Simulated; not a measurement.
# The beryllium atom (singlet): density functionals in cc-pVDZ, part 2 of 2

Gaussian basis; cc-pVDZ, all electrons in the functionals, frozen cores in the correlation of double hybrids and RPA. The steps go on from the part before.

## Step 11: r2SCAN0 (unrestricted)

File in.yaml:

```yaml
crystal:
  periodic: [false, false, false]
  atoms:
    - {symbol: Be, position_ang: [0.000000, 0.000000, 0.000000]}
basis:
  gaussian: {orbitals: cc-pVDZ}
magnetization: {spin_polarized: true, initial_magnetization: 0}
hamiltonian: {xc: {name: r2SCAN0}}
```

On the command line:

```bash
$ dft run in.yaml --threads 1 --pin off --events-out ev --progress --plain --max-ram 3916MiB
```

The program printed (excerpt; [...] marks lines left out):

```text
Functional definition: r2SCAN0
  name "r2SCAN0"
  cite "Bursch, Neugebauer, Ehlert & Grimme, J. Chem. Phys. 156, 134105 (2022) doi:10.1063/5.0086040"
  cite "Furness, Kaplan, Ning, Perdew & Sun, J. Phys. Chem. Lett. 11, 8208 (2020) doi:10.1021/acs.jpclett.0c02405"
  cite "Furness, Kaplan, Ning, Perdew & Sun, J. Phys. Chem. Lett. 11, 9248 (2020) doi:10.1021/acs.jpclett.0c03077"
  parent r2scan
[...]
138 factors; their error is unknown
[...]
mean field -398.63160964 eV, -14.6494414521 hartree, gradient 1.1e-6 eV, S^2 0.000000; 2 other end points of the search recorded, 0 dependent functions left out
reference -398.63161854 eV, -14.6494417791 hartree; 2, 2 occupied and 12, 12 virtual orbitals, 138 factors
Total energy: -398.63161854 eV, -14.6494417791 hartree
```

Wall time 0.76 s (1 thread of Intel Xeon, shared host).

From the report: ⟨S²⟩ of the determinant 0.000 (pure singlet: 0.00).

## Step 12: BHLYP (unrestricted)

in.yaml: that of step 11 with these lines changed.

```diff
@@ -7,2 +7,2 @@
 magnetization: {spin_polarized: true, initial_magnetization: 0}
-hamiltonian: {xc: {name: r2SCAN0}}
+hamiltonian: {xc: {name: BHLYP}}
```

The command is unchanged.

The program printed:

```text
Functional definition: BHLYP
  name "BHLYP"
  cite "Becke, J. Chem. Phys. 98, 1372 (1993) doi:10.1063/1.464304"
  cite "Becke, Phys. Rev. A 38, 3098 (1988) doi:10.1103/PhysRevA.38.3098"
  cite "Lee, Yang & Parr, Phys. Rev. B 37, 785 (1988) doi:10.1103/PhysRevB.37.785"
  parameter a = 0.5
  exchange = (1 - a)*b88_x + a*exact_x
  correlation = lyp_c
138 factors; their error is unknown
mean field evaluation 1: about -398.9981 eV, gradient 6.0e-2 eV
mean field evaluation 2: about -398.9904 eV, gradient 6.6e-2 eV
mean field evaluation 4: about -398.9904 eV, gradient 2.6e-3 eV
mean field evaluation 8: about -397.8967 eV, gradient 3.8e0 eV
mean field -398.99038912 eV, -14.6626263549 hartree, gradient 1.5e-5 eV, S^2 0.000000; 1 other end points of the search recorded, 0 dependent functions left out
reference -398.99049597 eV, -14.6626302814 hartree; 2, 2 occupied and 12, 12 virtual orbitals, 138 factors
Total energy: -398.99049597 eV, -14.6626302814 hartree
```

It took 0.25 s on 1 thread of Intel Xeon, shared host.

From the report: ⟨S²⟩ of the determinant 0.000 (pure singlet: 0.00).

## Step 13: CAM-B3LYP (unrestricted)

in.yaml: that of step 12 with these lines changed.

```diff
@@ -7,2 +7,2 @@
 magnetization: {spin_polarized: true, initial_magnetization: 0}
-hamiltonian: {xc: {name: BHLYP}}
+hamiltonian: {xc: {name: CAM-B3LYP}}
```

Same command.

The program printed (excerpt; [...] marks lines left out):

```text
Functional definition: CAM-B3LYP
  name "CAM-B3LYP"
  cite "Yanai, Tew & Handy, Chem. Phys. Lett. 393, 51 (2004) doi:10.1016/j.cplett.2004.06.011"
  cite "Iikura, Tsuneda, Yanai & Hirao, J. Chem. Phys. 115, 3540 (2001) doi:10.1063/1.1383587"
  cite "Becke, Phys. Rev. A 38, 3098 (1988) doi:10.1103/PhysRevA.38.3098"
  cite "Lee, Yang & Parr, Phys. Rev. B 37, 785 (1988) doi:10.1103/PhysRevB.37.785"
  cite "Vosko, Wilk & Nusair, Can. J. Phys. 58, 1200 (1980) doi:10.1139/p80-159"
[...]
  # Exact exchange under (alpha + beta erf(omega r))/r, Becke's under what is left of 1/r.
[...]
138 factors; their error is unknown
46 factors; integrals over basis functions are off by at most 7.4e-5 eV
[...]
mean field -398.59406290 eV, -14.6480616349 hartree, gradient 5.5e-9 eV, S^2 0.000000; 1 other end points of the search recorded, 0 dependent functions left out
reference -398.59413981 eV, -14.6480644612 hartree; 2, 2 occupied and 12, 12 virtual orbitals, 138 factors
Total energy: -398.59413981 eV, -14.6480644612 hartree
```

Wall time 0.27 s (1 thread of Intel Xeon, shared host).

From the report: ⟨S²⟩ of the determinant 0.000 (pure singlet: 0.00).

## Step 14: wB97X-V (unrestricted)

in.yaml: that of step 13 with these lines changed.

```diff
@@ -7,2 +7,2 @@
 magnetization: {spin_polarized: true, initial_magnetization: 0}
-hamiltonian: {xc: {name: CAM-B3LYP}}
+hamiltonian: {xc: {name: wB97X-V}}
```

Launched as before.

The program printed (excerpt; [...] marks lines left out):

```text
Functional definition: wB97X-V
  name "wB97X-V"
  cite "Mardirossian & Head-Gordon, Phys. Chem. Chem. Phys. 16, 9904 (2014) doi:10.1039/C3CP54374A"
  cite "Becke, J. Chem. Phys. 107, 8554 (1997) doi:10.1063/1.475007"
  cite "Vydrov & Van Voorhis, J. Chem. Phys. 133, 244103 (2010) doi:10.1063/1.3521275"
[...]
      + integral(e_c_pw_opposite_spin*poly(b97_u_opposite, cos0, cos1)) + vv10(b, c)
138 factors; their error is unknown
39 factors; integrals over basis functions are off by at most 8.1e-5 eV
[...]
mean field -398.95867364 eV, -14.6614608324 hartree, gradient 4.7e-5 eV, S^2 0.000000; 0 other end points of the search recorded, 0 dependent functions left out
reference -398.95867254 eV, -14.6614607921 hartree; 2, 2 occupied and 12, 12 virtual orbitals, 138 factors
Total energy: -398.95867254 eV, -14.6614607921 hartree
```

It took 0.64 s on 1 thread of Intel Xeon, shared host.

From the report: ⟨S²⟩ of the determinant 0.000 (pure singlet: 0.00).

## Step 15: wB97M-V (unrestricted)

in.yaml: that of step 14 with these lines changed.

```diff
@@ -7,2 +7,3 @@
 magnetization: {spin_polarized: true, initial_magnetization: 0}
-hamiltonian: {xc: {name: wB97X-V}}
+hamiltonian: {xc: {name: wB97M-V}}
+output: {orbitals: {seedname: orbitals}}
```

Launched as before.

The program printed (excerpt; [...] marks lines left out):

```text
Functional definition: wB97M-V
  name "wB97M-V"
  cite "Mardirossian & Head-Gordon, J. Chem. Phys. 144, 214110 (2016) doi:10.1063/1.4952647"
  cite "Becke, J. Chem. Phys. 107, 8554 (1997) doi:10.1063/1.475007"
  cite "Vydrov & Van Voorhis, J. Chem. Phys. 133, 244103 (2010) doi:10.1063/1.3521275"
  # Of w^i u^j: cxij and so on, Table III.
[...]
  gx(w, u) = 1 - cx + cx01*u + cx10*w
  gss(w, u) = css00 + css04*u^4 + css10*w + css20*w^2 + css43*w^4*u^3
  gos(w, u) = cos00 + cos10*w + (cos20 + cos21*u)*w^2 + (cos60 + cos61*u)*w^6
[...]
      + integral(e_c_pw_mod_opposite_spin*gos(b97_w_opposite, b97_u_opposite)) + vv10(b, c)
138 factors; their error is unknown
39 factors; integrals over basis functions are off by at most 8.1e-5 eV
[...]
mean field -398.92805654 eV, -14.6603356747 hartree, gradient 1.4e-6 eV, S^2 0.000000; 0 other end points of the search recorded, 0 dependent functions left out
reference -398.92808353 eV, -14.6603366666 hartree; 2, 2 occupied and 12, 12 virtual orbitals, 138 factors
Total energy: -398.92808353 eV, -14.6603366666 hartree
```

Run time: 0.59 s. Hardware: 1 thread of Intel Xeon, shared host.

From the report: ⟨S²⟩ of the determinant 0.000 (pure singlet: 0.00).

## Step 16: HSE06 (unrestricted)

in.yaml: that of step 15 with these lines changed.

```diff
@@ -7,3 +7,2 @@
 magnetization: {spin_polarized: true, initial_magnetization: 0}
-hamiltonian: {xc: {name: wB97M-V}}
-output: {orbitals: {seedname: orbitals}}
+hamiltonian: {xc: {name: HSE06}}
```

Launched as before.

The program printed (excerpt; [...] marks lines left out):

```text
Functional definition: HSE06
  name "HSE06"
  cite "Heyd, Scuseria & Ernzerhof, J. Chem. Phys. 118, 8207 (2003) doi:10.1063/1.1564060"
  cite "Krukau, Vydrov, Izmaylov & Scuseria, J. Chem. Phys. 125, 224106 (2006) doi:10.1063/1.2404663"
  cite "Heyd & Scuseria, J. Chem. Phys. 120, 7274 (2004) doi:10.1063/1.1668634"
  cite "Ernzerhof & Perdew, J. Chem. Phys. 109, 3313 (1998) doi:10.1063/1.476928"
  cite "Perdew, Burke & Ernzerhof, Phys. Rev. Lett. 77, 3865 (1996) doi:10.1103/PhysRevLett.77.3865"
  parent pbe
[...]
  # The whole range is PBE's own exchange, as in plane waves. The composition of these papers is wPBEh.
[...]
138 factors; their error is unknown
14 factors; integrals over basis functions are off by at most 2.7e-5 eV
[...]
mean field -398.19677157 eV, -14.6334614476 hartree, gradient 5.0e-6 eV, S^2 0.000000; 1 other end points of the search recorded, 0 dependent functions left out
reference -398.19679630 eV, -14.6334623565 hartree; 2, 2 occupied and 12, 12 virtual orbitals, 138 factors
Total energy: -398.19679630 eV, -14.6334623565 hartree
```

Run time: 0.33 s. Hardware: 1 thread of Intel Xeon, shared host.

From the report: ⟨S²⟩ of the determinant 0.000 (pure singlet: 0.00).

## Step 17: B2PLYP (unrestricted)

in.yaml: that of step 16 with these lines changed.

```diff
@@ -7,2 +7,3 @@
 magnetization: {spin_polarized: true, initial_magnetization: 0}
-hamiltonian: {xc: {name: HSE06}}
+hamiltonian: {xc: {name: B2PLYP}}
+correlation: {electrons: outside_noble_gas}
```

Same command.

The program printed (excerpt; [...] marks lines left out):

```text
Functional definition: B2PLYP
  name "B2PLYP"
  cite "Grimme, J. Chem. Phys. 124, 034108 (2006) doi:10.1063/1.2148954"
  cite "Becke, Phys. Rev. A 38, 3098 (1988) doi:10.1103/PhysRevA.38.3098"
  cite "Lee, Yang & Parr, Phys. Rev. B 37, 785 (1988) doi:10.1103/PhysRevB.37.785"
[...]
71 factors; integrals over basis functions are off by at most 3.6e-5 eV
[...]
mean field -398.30079346 eV, -14.6372841816 hartree, gradient 1.0e-7 eV, S^2 0.000000; 2 other end points of the search recorded, 0 dependent functions left out
1 core orbitals not correlated: weight in the atoms' cores, before any rotation towards them, 1.000 or more for the frozen orbitals, at most 0.000 for the correlated occupied ones
reference -398.30089350 eV, -14.6372878583 hartree; 1, 1 occupied and 12, 12 virtual orbitals, 71 factors
second order -0.97925585 eV of doubles, -0.00000000 eV of singles
Total energy: -398.56529258 eV, -14.6470043452 hartree
```

Wall time 0.34 s (1 thread of Intel Xeon, shared host).

From the report: ⟨S²⟩ of the determinant 0.000 (pure singlet: 0.00).

## Step 18: PBE-QIDH (unrestricted)

in.yaml: that of step 17 with these lines changed.

```diff
@@ -7,3 +7,3 @@
 magnetization: {spin_polarized: true, initial_magnetization: 0}
-hamiltonian: {xc: {name: B2PLYP}}
+hamiltonian: {xc: {name: PBE-QIDH}}
 correlation: {electrons: outside_noble_gas}
```

Same command.

The program printed (excerpt; [...] marks lines left out):

```text
Functional definition: PBE-QIDH
  name "PBE-QIDH"
  cite "Brémond, Sancho-García, Pérez-Jiménez & Adamo, J. Chem. Phys. 141, 031101 (2014) doi:10.1063/1.4890314"
  cite "Perdew, Burke & Ernzerhof, Phys. Rev. Lett. 77, 3865 (1996) doi:10.1103/PhysRevLett.77.3865"
[...]
71 factors; integrals over basis functions are off by at most 3.6e-5 eV
[...]
mean field -397.83046940 eV, -14.6200000912 hartree, gradient 7.8e-7 eV, S^2 0.000000; 4 other end points of the search recorded, 0 dependent functions left out
1 core orbitals not correlated: weight in the atoms' cores, before any rotation towards them, 1.000 or more for the frozen orbitals, at most 0.000 for the correlated occupied ones
reference -397.83047701 eV, -14.6200003711 hartree; 1, 1 occupied and 12, 12 virtual orbitals, 71 factors
second order -0.85547982 eV of doubles, -0.00000000 eV of singles
Total energy: -398.11563695 eV, -14.6304798056 hartree
```

It took 0.4 s on 1 thread of Intel Xeon, shared host.

From the report: ⟨S²⟩ of the determinant 0.000 (pure singlet: 0.00).

## Step 19: RPA-PBE

File in.yaml:

```yaml
crystal:
  periodic: [false, false, false]
  atoms:
    - {symbol: Be, position_ang: [0.000000, 0.000000, 0.000000]}
basis:
  gaussian: {orbitals: cc-pVDZ}
magnetization: {spin_polarized: true, initial_magnetization: 0}
hamiltonian: {xc: {name: PBE}}
correlation: {method: rpa, electrons: outside_noble_gas}
```

Launched as before.

The program printed:

```text
Functional definition: PBE
  name "PBE"
  cite "Perdew, Burke & Ernzerhof, Phys. Rev. Lett. 77, 3865 (1996) doi:10.1103/PhysRevLett.77.3865"
  parent pbe
  parameter kappa = 0.804
  parameter beta = 0.06672455060314922
  exchange = pbe_x(kappa = kappa, mu = beta*pi^2/3)
  correlation = pbe_c(beta = beta)
71 factors; integrals over basis functions are off by at most 3.6e-5 eV
mean field evaluation 1: about -398.0379 eV, gradient 7.0e-2 eV
mean field evaluation 2: about -398.0375 eV, gradient 7.9e-2 eV
mean field evaluation 4: about -398.0376 eV, gradient 7.0e-5 eV
mean field evaluation 8: about -397.0095 eV, gradient 3.7e0 eV
mean field evaluation 16: about -398.0376 eV, gradient 8.3e-7 eV
mean field -398.03759436 eV, -14.6276117933 hartree, gradient 8.3e-7 eV, S^2 0.000000; 2 other end points of the search recorded, 0 dependent functions left out
1 core orbitals not correlated: weight in the atoms' cores, before any rotation towards them, 1.000 or more for the frozen orbitals, at most 0.000 for the correlated occupied ones
reference -396.51172418 eV, -14.5715370982 hartree; 1, 1 occupied and 12, 12 virtual orbitals, 71 factors
Total energy: -398.60827344 eV, -14.6485838624 hartree
```

Wall time 0.25 s (1 thread of Intel Xeon, shared host).

From the report: ⟨S²⟩ of the determinant 0.000 (pure singlet: 0.00).

## Step 20: Side by side

| functional | energy (eV) | ⟨S²⟩ | time |
| --- | --- | --- | --- |
| SPW92 | -393.0083 | 0.000 | 0.16 s |
| PBE | -398.0376 | 0.000 | 0.23 s |
| BLYP | -398.8794 | 0.000 | 0.19 s |
| revPBE | -398.9810 | 0.000 | 0.28 s |
| r2SCAN | -398.5793 | 0.000 | 0.67 s |
| B97M-V | -399.6820 | 0.000 | 0.4 s |
| PBE0 | -398.2414 | 0.000 | 0.31 s |
| B3LYP | -399.2234 | 0.000 | 0.25 s |
| r2SCANh | -398.6001 | 0.000 | 0.71 s |
| r2SCAN0 | -398.6316 | 0.000 | 0.76 s |
| BHLYP | -398.9905 | 0.000 | 0.25 s |
| CAM-B3LYP | -398.5941 | 0.000 | 0.27 s |
| wB97X-V | -398.9587 | 0.000 | 0.64 s |
| wB97M-V | -398.9281 | 0.000 | 0.59 s |
| HSE06 | -398.1968 | 0.000 | 0.33 s |
| B2PLYP | -398.5653 | 0.000 | 0.34 s |
| PBE-QIDH | -398.1156 | 0.000 | 0.4 s |
| RPA-PBE | -398.6083 | 0.000 | 0.25 s |

Orbital levels of the runs that wrote orbitals: PBE HOMO -5.63, LUMO -1.99 eV; PBE0 HOMO -6.51, LUMO -1.16 eV; wB97M-V HOMO -8.30, LUMO 0.73 eV.

## Step 21: What came out

The summary covers parts 1 to 2.

```
                quantity                         value
spread of total energies                        6.7 eV
       quickest, slowest  SPW92 0.16 s, r2SCAN0 0.76 s
```

Total energies of different functionals can't be ranked; only differences within one functional count. These atomic energies are the zero for atomisation energies at the same level.
